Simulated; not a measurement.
SiRu in space group P2_13 (No. 198; Si on 4a, Ru on 4a), DFT-r²SCAN with PAW potentials, all energies at zero smearing, with the estimated change up to a 700 eV cutoff added, with one set of potentials and settings (totals compare only within such a set). Cell of 8 atoms (4 Si, 4 Ru): -26124.379 eV.

```json
[
 {"element": "Si", "reference phase": "Fd-3m, 2 atoms in the cell", "E (eV/atom)": "-639.0667"},
 {"element": "Ru", "reference phase": "P6_3/mmc, 2 atoms in the cell", "E (eV/atom)": "-5890.7039"}
]
```

Formation energy per atom, worked out: (-26124.379 − 4×(-639.0667) − 4×(-5890.7039))/8 = -0.662 eV/atom (-64 kJ per mol of atoms), at 0 K, without zero-point energy or fitted corrections.

Measured, for comparison: ΔH_f (eV/atom) -0.60 [room temperature; 298 K; as given in Amanda Wang, Ryan Kingsbury, Matthew McDermott et al., Scientific Reports (2021), doi:10.1038/s41598-021-94550-5] against -0.66. The calculation is for a static lattice.

Symmetry was held in the r²SCAN relaxation. No spin polarisation was allowed. The references are the lowest solids computed at this level, not always the standard phases.

Potentials: the later of the program's two PAW sets.
